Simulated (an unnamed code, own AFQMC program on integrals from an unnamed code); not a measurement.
# SiNH₂ (doublet): quantum Monte Carlo beside coupled cluster at scale of all distances = 1.113, cc-pVDZ, part 2 of 2

unnamed code, Gaussian basis, and an in-house AFQMC program on its integrals; all values are calculated; cc-pVDZ, frozen cores. The steps go on from the part before.

### 9 CCSDT(Q) on UHF

The input, in.yaml:

```yaml
crystal:
  periodic: [false, false, false]
  atoms:
    - {symbol: Si, position_ang: [0.000000, 0.000000, 0.718477]}
    - {symbol: N, position_ang: [0.000000, 0.000000, -1.179709]}
    - {symbol: H, position_ang: [0.000000, 0.929347, -1.813076]}
    - {symbol: H, position_ang: [0.000000, -0.929347, -1.813076]}
basis:
  gaussian: {orbitals: cc-pVDZ}
magnetization: {spin_polarized: true, initial_magnetization: 1}
correlation: {method: ccsdt_q, electrons: outside_noble_gas}
```

The run is started by

```bash
dft run in.yaml --threads 1 --pin off --events-out ev --progress --plain --max-ram 1382MiB
```

What it wrote, cut to the lines that bear on the results:

```text
Functional definition: HF
  name "HF"
  cite "Fock, Z. Phys. 61, 126 (1930) doi:10.1007/BF01340294"
  parent pbe
[...]
796 factors; integrals over basis functions are off by at most 2.0e-7 eV
[...]
mean field -9373.90429744 eV, -344.4846290703 hartree, gradient 2.7e-6 eV, S^2 0.773506; 12 other end points of the search recorded, 0 dependent functions left out
determinant -9373.90429744 eV, -344.4846290703 hartree, with singles and doubles -9381.35336414 eV, -344.7583772224 hartree
determinant -9373.12930126 eV, -344.4561484860 hartree, with singles and doubles -9380.44096695 eV, -344.7248472442 hartree
determinant -9371.24464719 eV, -344.3868887264 hartree, with singles and doubles -9377.62448104 eV, -344.6213432960 hartree
6 core orbitals not correlated: weight in the atoms' cores, before any rotation towards them, 1.000 or more for the frozen orbitals, at most 0.000 for the correlated occupied ones
reference -9373.90429744 eV, -344.4846290703 hartree; 6, 5 occupied and 30, 31 virtual orbitals, 796 factors
second order -6.73820487 eV of doubles, -0.00000000 eV of singles
cycle   1  -7.05122700 eV  change   -3.1e-1 eV  update   1.1e-1
[...]
cycle  19  -7.73634251 eV  change    7.9e-7 eV  update   7.7e-7
perturbative correction -0.02911765 eV, -0.0010700539 hartree
Total energy: -9381.66975760 eV, -344.7700044675 hartree
```

Wall time 13 s (1 thread of Intel Xeon Platinum 8488C (Sapphire Rapids), shared host); peak memory 0.29 GiB.

From the report: ⟨S²⟩ of the determinant 0.774 (pure doublet: 0.75); correlation -7.7655 eV; T1 0.030; largest double amplitude 0.09.

### 10 Phaseless AFQMC, CISD trial on UHF

It reads the integrals that the CCSD(T) run on this determinant wrote.

The run is started by

```bash
afqmc ham --method phaseless --trial cisd --walkers 60 --populations 1 --least-time 40 --time-step 0.005 --steps-per-block 50 --equilibration-blocks 28 --max-blocks 300 --target-error 0.0004 --factor-cut 1e-05 --start spin_pure --seed 9813 --release-times 0.24,0.51,0.99,1.62,2.4 --release-step 0.03 --release-every 4 --taylor-order 6
```

What it wrote:

```text
orbitals 36  electrons 6 5  factors 270 of 413
reference energy -344.48462757 Eh
CCSD correlation -0.27373473 Eh in 12 cycles, weight of the determinant in the CISD state 0.8617
energy of the start -344.757401 Eh
 block  time / (1/Eh)  mean weight  energy / Eh
     1     0.250  1.0006  -344.753941
     2     0.500  1.0015  -344.758262
     3     0.750  0.9994  -344.759407
     4     1.000  1.0018  -344.758659
     5     1.250  0.9984  -344.764578
     6     1.500  1.0001  -344.766380
     7     1.750  0.9997  -344.762082
     8     2.000  0.9966  -344.765225
     9     2.250  1.0000  -344.763506
    10     2.500  1.0018  -344.764198
    17     4.250  1.0018  -344.769449
    25     6.250  0.9990  -344.775563
    33     8.250  0.9996  -344.773557
    41    10.250  1.0001  -344.767571
    49    12.250  1.0018  -344.770726
    57    14.250  1.0024  -344.770391
    65    16.250  1.0014  -344.768962
    73    18.250  0.9992  -344.769105
    81    20.250  1.0013  -344.785667
    89    22.250  1.0012  -344.771678
    97    24.250  0.9967  -344.779310
   105    26.250  1.0003  -344.764908
   113    28.250  0.9984  -344.762791
   121    30.250  1.0018  -344.769880
   129    32.250  0.9999  -344.779859
   137    34.250  1.0010  -344.777159
   145    36.250  0.9994  -344.774709
   153    38.250  0.9975  -344.771869
   161    40.250  0.9960  -344.765528
   169    42.250  0.9990  -344.759084
   177    44.250  0.9991  -344.771885
   185    46.250  1.0031  -344.769520
   193    48.250  1.0008  -344.763463
   201    50.250  1.0001  -344.765683
   209    52.250  1.0002  -344.771283
   217    54.250  1.0023  -344.769710
   225    56.250  0.9988  -344.769833
   233    58.250  1.0004  -344.777613
   241    60.250  1.0012  -344.774668
   249    62.250  1.0017  -344.760088
   257    64.250  0.9991  -344.762229
   265    66.250  1.0013  -344.770483
   273    68.250  1.0003  -344.763442
   281    70.250  0.9986  -344.765617
   289    72.250  1.0034  -344.763681
   297    74.250  1.0007  -344.759141
   305    76.250  0.9996  -344.762635
   313    78.250  0.9992  -344.772326
   321    80.250  0.9992  -344.778786
blocks merged  error / Eh  count
     1  0.000443  300
     2  0.000543  150
     4  0.000674  75
     8  0.000718  37
    16  0.000963  18
    32  0.000957  9
released: time / (1/Eh)  energy / Eh  error  mean overlap
  0.24  -344.771001  0.001130  0.9859
  0.51  -344.770173  0.000706  0.9854
  0.99  -344.769814  0.000612  0.9890
  1.62  -344.771082  0.000821  0.9736
  2.40  -344.768977  0.000859  0.9996
energy -344.769783 +/- 0.000963 Eh
```

Energy -9381.6637 ± 0.0262 eV. The run doesn't count as converged. Caveats: constraint bias not in the error; error not settled; error above the target.

### 11 Phaseless AFQMC, single-determinant trial on UHF

It reads the integrals that the CCSD(T) run on this determinant wrote.

The run is started by

```bash
afqmc ham --method phaseless --trial hf --walkers 120 --populations 1 --least-time 40 --time-step 0.005 --steps-per-block 20 --equilibration-blocks 112 --max-blocks 600 --target-error 0.0012000000000000001 --factor-cut 1e-05 --start spin_pure --seed 9159 --taylor-order 6
```

What it wrote:

```text
orbitals 36  electrons 6 5  factors 270 of 413
reference energy -344.48462757 Eh
CCSD correlation -0.27373473 Eh in 12 cycles, weight of the determinant in the CISD state 0.8617
energy of the start -344.484992 Eh
 block  time / (1/Eh)  mean weight  energy / Eh
     1     0.100  1.0018  -344.554133
     2     0.200  1.0016  -344.605056
     3     0.300  1.0027  -344.633078
     4     0.400  1.0021  -344.639207
     5     0.500  1.0009  -344.655532
     6     0.600  1.0014  -344.666661
     7     0.700  0.9991  -344.668170
     8     0.800  1.0015  -344.696443
     9     0.900  1.0023  -344.736870
    10     1.000  0.9995  -344.738954
    18     1.800  0.9994  -344.755638
    35     3.500  0.9996  -344.749944
    52     5.200  0.9991  -344.739438
    69     6.900  0.9969  -344.788644
    86     8.600  0.9990  -344.733363
   103    10.300  0.9991  -344.733170
   120    12.000  0.9982  -344.788850
   137    13.700  0.9992  -344.753842
   154    15.400  0.9976  -344.780854
   171    17.100  1.0024  -344.792464
   188    18.800  1.0015  -344.800281
   205    20.500  0.9985  -344.758479
   222    22.200  0.9986  -344.768547
   239    23.900  1.0012  -344.757490
   256    25.600  1.0017  -344.806085
   273    27.300  0.9994  -344.768079
   290    29.000  1.0005  -344.794053
   307    30.700  0.9993  -344.817023
   324    32.400  0.9996  -344.748995
   341    34.100  0.9970  -344.759027
   358    35.800  1.0038  -344.776422
   375    37.500  1.0002  -344.755046
   392    39.200  1.0007  -344.803982
   409    40.900  0.9994  -344.760766
   426    42.600  1.0007  -344.762077
   443    44.300  0.9988  -344.751382
   460    46.000  1.0034  -344.791693
   477    47.700  1.0001  -344.783350
   494    49.400  1.0018  -344.785565
   511    51.100  1.0003  -344.748044
   528    52.800  1.0002  -344.770962
   545    54.500  0.9991  -344.754891
   562    56.200  1.0005  -344.794807
   579    57.900  0.9993  -344.726203
   596    59.600  0.9974  -344.726652
   613    61.300  1.0015  -344.816614
   630    63.000  1.0010  -344.739556
   647    64.700  1.0004  -344.785736
   664    66.400  0.9986  -344.738119
   681    68.100  0.9991  -344.761250
   698    69.800  1.0010  -344.775391
blocks merged  error / Eh  count
     1  0.001094  600
     2  0.001454  300
     4  0.001878  150
     8  0.002308  75
    16  0.002691  37
    32  0.002970  18
    64  0.003582  9
energy -344.770218 +/- 0.002970 Eh
```

Energy -9381.6756 ± 0.0808 eV. Caveats: constraint bias not in the error; error above the target. The error still grows with block length (0.0732 to 0.0975 eV), so the bar may be too small.

### 12 Free-projection AFQMC, CISD trial on UHF

It reads the integrals that the CCSD(T) run on this determinant wrote.

The run is started by

```bash
afqmc ham --method free --trial cisd --walkers 60 --time-step 0.03 --max-blocks 80 --target-error 0.0004 --factor-cut 1e-05 --seed 1170 --times 0,0.21,0.42,0.81,1.2,1.8,2.4,3 --taylor-order 8
```

What it wrote:

```text
orbitals 36  electrons 6 5  factors 270 of 413
reference energy -344.48462757 Eh
CCSD correlation -0.27373473 Eh in 12 cycles, weight of the determinant in the CISD state 0.8617
repeat  energy at the last time / Eh  error
    10  -344.770033  0.002861
    20  -344.768882  0.001716
    30  -344.769194  0.001248
    40  -344.769473  0.001069
    50  -344.769626  0.001031
    60  -344.769861  0.000963
    70  -344.770040  0.000853
    80  -344.769767  0.000818
time / (1/Eh)  energy / Eh  error  mean overlap
  0.00  -344.758432  0.000470  1.1611
  0.21  -344.763362  0.000382  1.1695
  0.42  -344.765452  0.000341  1.1798
  0.81  -344.767903  0.000431  1.1775
  1.20  -344.769106  0.000511  1.1781
  1.80  -344.768818  0.000502  1.1945
  2.40  -344.769672  0.000597  1.1845
  3.00  -344.769767  0.000818  1.2161
energy -344.769767 +/- 0.000818 Eh
```

Energy -9381.6633 ± 0.0223 eV. Caveats: remainder of the start not in the error; error above the target.

### 13 AFQMC on the ladder

On the UHF determinant, counted from CCSDT(Q) (a yardstick, not exact):

| level | energy (eV) | from CCSDT(Q) (kJ/mol) | statistical error (kJ/mol) |
| --- | --- | --- | --- |
| HF | -9373.9043 | +749.3 |  |
| MP2 | -9380.6424 | +99.1 |  |
| CCSD | -9381.3530 | +30.6 |  |
| CCSD(T) | -9381.6148 | +5.3 |  |
| CCSDT(Q) | -9381.6698 | 0.0 |  |
| Phaseless AFQMC, single-determinant trial, step 0.005, 120 walkers | -9381.6756 | -0.6 | 7.8 |
| Free-projection AFQMC, CISD trial, step 0.03, 60 walkers | -9381.6633 | +0.6 | 2.1 |

The functionals' totals stand on their own zeros and serve differences with other points: PBE -9392.492 eV; r2SCAN -9396.611 eV; PBE0 -9393.124 eV; B3LYP -9398.804 eV; wB97M-V -9397.028 eV; B2PLYP -9393.312 eV.

### 14 What came out

This closing draws on all 2 parts.

| quantity | value |
| --- | --- |
| CCSD(T) on UHF from CCSDT(Q) | +5.3 kJ/mol |
| Phaseless AFQMC, single-determinant trial on UHF from CCSDT(Q) | -0.6 ± 7.8 kJ/mol |
| Free-projection AFQMC, CISD trial on UHF from CCSDT(Q) | +0.6 ± 2.1 kJ/mol |

What this shows: Free projection has no constraint; at the last time it gives +0.6 ± 2.1 kJ/mol, and from a start that isn't spin pure other spins can mix in. Error bars are statistical and leave out the constraint, the time step and what remains of the start.
